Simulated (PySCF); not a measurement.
PySCF input (PW6B95/def2-TZVPD):

```python
from pyscf import gto, scf, dft

mol = gto.M(
    atom='''
    Si    0.08512521    0.08333339    0.08368655
    H    -0.93940997   -0.90765273    0.67751647
    H    -0.91388705    0.68123940   -0.93063229
    H     0.66154409   -0.94025419   -0.91849584
    ''',
    basis='def2-tzvpd',
    charge=-1,
    spin=0,
    verbose=4,
)

mf = dft.RKS(mol, xc='pw6b95').density_fit(auxbasis='def2-universal-jkfit')
mf.grids.level = 3
mf.conv_tol = 1e-9
mf.max_cycle = 100
mf.max_memory = 1500
mf.kernel()
if not mf.converged:
    mf = mf.newton()
    mf.kernel(mf.make_rdm1())
mf.analyze()
```

Output:

```
PySCF version 2.14.0

[INPUT] verbose = 4
[INPUT] num. atoms = 4
[INPUT] num. electrons = 18
[INPUT] charge = -1
[INPUT] spin (= nelec alpha-beta = 2S) = 0
[INPUT] symmetry False subgroup None
[INPUT] Mole.unit = angstrom
[INPUT] Symbol           X                Y                Z      unit          X                Y                Z       unit  Magmom
[INPUT]  1 Si     0.085125210000   0.083333390000   0.083686550000 AA    0.160863333196   0.157477284132   0.158144659810 Bohr   0.0
[INPUT]  2 H     -0.939409970000  -0.907652730000   0.677516470000 AA   -1.775227561986  -1.715215075914   1.280320573182 Bohr   0.0
[INPUT]  3 H     -0.913887050000   0.681239400000  -0.930632290000 AA   -1.726996233287   1.287355891263  -1.758640150777 Bohr   0.0
[INPUT]  4 H      0.661544090000  -0.940254190000  -0.918495840000 AA    1.250137149425  -1.776822906575  -1.735705584152 Bohr   0.0

nuclear repulsion = 15.0956259318743
number of shells = 30
number of NR pGTOs = 102
number of NR cGTOs = 70
basis = def2-tzvpd
ecp = {}

******** <class 'pyscf.df.df_jk.DFRKS'> ********
method = DFRKS
initial guess = minao
damping factor = 0
level_shift factor = 0
DIIS = <class 'pyscf.scf.diis.CDIIS'>
diis_start_cycle = 1
diis_space = 8
diis_damp = 0
SCF conv_tol = 1e-09
SCF conv_tol_grad = None
SCF max_cycles = 100
direct_scf = False
XC library pyscf.dft.libxc version 7.1.2
    S. Lehtola, C. Steigemann, M. J. T. Oliveira, and M. A. L. Marques,  SoftwareX 7, 1–5 (2018)
XC functionals = pw6b95
    Y. Zhao and D. G. Truhlar,  J. Phys. Chem. A 109, 5656 (2005)
radial grids:
    Treutler-Ahlrichs [JCP 102, 346 (1995); DOI:10.1063/1.469408] (M4) radial grids

becke partition: Becke, JCP 88, 2547 (1988); DOI:10.1063/1.454033
pruning grids: <function nwchem_prune>
grids dens level: 3
symmetrized grids: False
atomic radii adjust function: <function treutler_atomic_radii_adjust>
small_rho_cutoff = 0
Set gradient conv threshold to 3.16228e-05
Initial guess from minao.
tot grids = 48608
******** <class 'pyscf.df.df.DF'> ********
auxbasis = def2-universal-jkfit
init E= -291.236446223382
  HOMO = -0.212396893282317  LUMO = 0.0016972408322662  gap/eV = 5.82580
cycle= 1 E= -291.515113672921  delta_E= -0.279  |g|= 0.204  |ddm|= 1.11
  HOMO = 0.0575206567043871  LUMO = 0.185620041300592  gap/eV = 3.48576
cycle= 2 E= -291.530177313753  delta_E= -0.0151  |g|= 0.171  |ddm|= 2.78
  HOMO = 0.0110776967314372  LUMO = 0.173239625396024  gap/eV = 4.41265
cycle= 3 E= -291.542642803709  delta_E= -0.0125  |g|= 0.0211  |ddm|=  1.1
  HOMO = 0.00875936903541685  LUMO = 0.17202460664636  gap/eV = 4.44267
cycle= 4 E= -291.542701958331  delta_E= -5.92e-05  |g|= 0.0036  |ddm|= 0.0273
  HOMO = 0.00748595282000508  LUMO = 0.171767409967821  gap/eV = 4.47033
cycle= 5 E= -291.542705741924  delta_E= -3.78e-06  |g|= 0.000949  |ddm|= 0.00623
  HOMO = 0.00759854700759988  LUMO = 0.171663833802677  gap/eV = 4.46444
cycle= 6 E= -291.542706199312  delta_E= -4.57e-07  |g|= 0.00023  |ddm|= 0.00658
  HOMO = 0.0075657315171096  LUMO = 0.171643288935316  gap/eV = 4.46478
cycle= 7 E= -291.54270622372  delta_E= -2.44e-08  |g|= 1.35e-05  |ddm|= 0.00058
  HOMO = 0.00756676455356242  LUMO = 0.171643150601065  gap/eV = 4.46475
cycle= 8 E= -291.542706223915  delta_E= -1.95e-10  |g|= 1.76e-06  |ddm|= 0.000187
  HOMO = 0.0075663791034426  LUMO = 0.171643502874895  gap/eV = 4.46477
Extra cycle  E= -291.54270622392  delta_E= -4.89e-12  |g|= 7.86e-07  |ddm|= 2.31e-05
converged SCF energy = -291.54270622392
**** SCF Summaries ****
Total Energy =                        -291.542706223919822
Nuclear Repulsion Energy =              15.095625931874315
One-electron Energy =                 -437.351048390162020
Two-electron Energy =                  130.712716234367832
Two-electron Coulomb Energy =          153.139063030057258
DFT Exchange-Correlation Energy =      -22.426346795689426
HOMO-LUMO gap [eV] =                     4.464765951996311
**** MO energy ****
MO #1   energy= -66.1680722244078  occ= 2
MO #2   energy= -5.09392931660744  occ= 2
MO #3   energy= -3.427758159632    occ= 2
MO #4   energy= -3.42775813243041  occ= 2
MO #5   energy= -3.42501940955794  occ= 2
MO #6   energy= -0.292281566104814 occ= 2
MO #7   energy= -0.105200338236303 occ= 2
MO #8   energy= -0.105200034045994 occ= 2
MO #9   energy= 0.0075663791034426 occ= 2
MO #10  energy= 0.171643502874895  occ= 0
MO #11  energy= 0.219428113772214  occ= 0
MO #12  energy= 0.219428175420157  occ= 0
MO #13  energy= 0.250561823337082  occ= 0
MO #14  energy= 0.250981044725011  occ= 0
MO #15  energy= 0.250981099507565  occ= 0
MO #16  energy= 0.263303231071041  occ= 0
MO #17  energy= 0.2633033208286    occ= 0
MO #18  energy= 0.28557507039363   occ= 0
MO #19  energy= 0.345869394608734  occ= 0
MO #20  energy= 0.345869414202402  occ= 0
MO #21  energy= 0.363851371326227  occ= 0
MO #22  energy= 0.416273417263586  occ= 0
MO #23  energy= 0.416273644549659  occ= 0
MO #24  energy= 0.429888019815437  occ= 0
MO #25  energy= 0.43851167399337   occ= 0
MO #26  energy= 0.460456674202389  occ= 0
MO #27  energy= 0.460456772911255  occ= 0
MO #28  energy= 0.543932094237903  occ= 0
MO #29  energy= 0.543932378132909  occ= 0
MO #30  energy= 0.55424211521121   occ= 0
MO #31  energy= 0.627674603597746  occ= 0
MO #32  energy= 0.627674852051434  occ= 0
MO #33  energy= 0.649036061555398  occ= 0
MO #34  energy= 0.654992284214723  occ= 0
MO #35  energy= 0.654992339078389  occ= 0
MO #36  energy= 0.6896970063809    occ= 0
MO #37  energy= 0.791640972186364  occ= 0
MO #38  energy= 0.840237022706015  occ= 0
MO #39  energy= 0.840237233356569  occ= 0
MO #40  energy= 1.24525266972876   occ= 0
MO #41  energy= 1.25226836348193   occ= 0
MO #42  energy= 1.25447851170239   occ= 0
MO #43  energy= 1.25447983460427   occ= 0
MO #44  energy= 1.31590407496006   occ= 0
MO #45  energy= 1.31590421433088   occ= 0
MO #46  energy= 1.34268367373758   occ= 0
MO #47  energy= 1.34919079458876   occ= 0
MO #48  energy= 1.3491910279308    occ= 0
MO #49  energy= 1.41152409241624   occ= 0
MO #50  energy= 1.42236226432201   occ= 0
MO #51  energy= 1.42236280612666   occ= 0
MO #52  energy= 1.6894727908992    occ= 0
MO #53  energy= 1.73901972041863   occ= 0
MO #54  energy= 1.73902037526077   occ= 0
MO #55  energy= 2.02978733468571   occ= 0
MO #56  energy= 2.03647781489996   occ= 0
MO #57  energy= 2.0364778405639    occ= 0
MO #58  energy= 2.179881697116     occ= 0
MO #59  energy= 2.25771312660051   occ= 0
MO #60  energy= 2.25771393344056   occ= 0
MO #61  energy= 2.4909743181471    occ= 0
MO #62  energy= 2.69056994421651   occ= 0
MO #63  energy= 2.690571429488     occ= 0
MO #64  energy= 2.98533933011975   occ= 0
MO #65  energy= 3.02584088011544   occ= 0
MO #66  energy= 3.02584112809122   occ= 0
MO #67  energy= 6.46444650776057   occ= 0
MO #68  energy= 6.48067093932851   occ= 0
MO #69  energy= 6.48067120654267   occ= 0
MO #70  energy= 10.4573944281286   occ= 0
 ** Mulliken pop on meta-lowdin orthogonal AOs  **
 ** Mulliken pop  **
pop of  0 Si 1s           1.99999
pop of  0 Si 2s           1.99975
pop of  0 Si 3s           1.46006
pop of  0 Si 4s           0.00726
pop of  0 Si 5s           0.00064
pop of  0 Si 6s           0.00017
pop of  0 Si 2px          1.99990
pop of  0 Si 2py          1.99990
pop of  0 Si 2pz          1.99990
pop of  0 Si 3px          1.00607
pop of  0 Si 3py          0.99665
pop of  0 Si 3pz          0.99849
pop of  0 Si 4px          0.00998
pop of  0 Si 4py          0.00959
pop of  0 Si 4pz          0.00966
pop of  0 Si 5px          0.00215
pop of  0 Si 5py          0.00212
pop of  0 Si 5pz          0.00212
pop of  0 Si 6px          0.00006
pop of  0 Si 6py          0.00006
pop of  0 Si 6pz          0.00006
pop of  0 Si 3dxy         0.00558
pop of  0 Si 3dyz         0.00568
pop of  0 Si 3dz^2        0.00122
pop of  0 Si 3dxz         0.00557
pop of  0 Si 3dx2-y2      0.00126
pop of  0 Si 4dxy         0.00022
pop of  0 Si 4dyz         0.00022
pop of  0 Si 4dz^2        0.00002
pop of  0 Si 4dxz         0.00022
pop of  0 Si 4dx2-y2      0.00002
pop of  0 Si 5dxy         0.00091
pop of  0 Si 5dyz         0.00093
pop of  0 Si 5dz^2        0.00009
pop of  0 Si 5dxz         0.00091
pop of  0 Si 5dx2-y2      0.00009
pop of  0 Si 4f-3         0.00009
pop of  0 Si 4f-2         0.00062
pop of  0 Si 4f-1         0.00009
pop of  0 Si 4f+0         0.00007
pop of  0 Si 4f+1         0.00009
pop of  0 Si 4f+2         0.00011
pop of  0 Si 4f+3         0.00008
pop of  1 H 1s            1.14736
pop of  1 H 2s            0.00078
pop of  1 H 3s            0.00076
pop of  1 H 2px           0.00140
pop of  1 H 2py           0.00133
pop of  1 H 2pz           0.00015
pop of  1 H 3px           0.00247
pop of  1 H 3py           0.00233
pop of  1 H 3pz           0.00053
pop of  2 H 1s            1.14736
pop of  2 H 2s            0.00078
pop of  2 H 3s            0.00076
pop of  2 H 2px           0.00137
pop of  2 H 2py           0.00015
pop of  2 H 2pz           0.00136
pop of  2 H 3px           0.00239
pop of  2 H 3py           0.00053
pop of  2 H 3pz           0.00242
pop of  3 H 1s            1.14736
pop of  3 H 2s            0.00078
pop of  3 H 3s            0.00076
pop of  3 H 2px           0.00016
pop of  3 H 2py           0.00137
pop of  3 H 2pz           0.00135
pop of  3 H 3px           0.00052
pop of  3 H 3py           0.00244
pop of  3 H 3pz           0.00238
 ** Mulliken atomic charges  **
charge of    0Si =     -0.52864
charge of    1H =     -0.15712
charge of    2H =     -0.15712
charge of    3H =     -0.15712

WARN: System has nonzero charge -1; the dipole moment is origin-dependent.
Location of origin: [0. 0. 0.]

Dipole moment(X, Y, Z, Debye): -0.13011, -0.12736, -0.12790
```
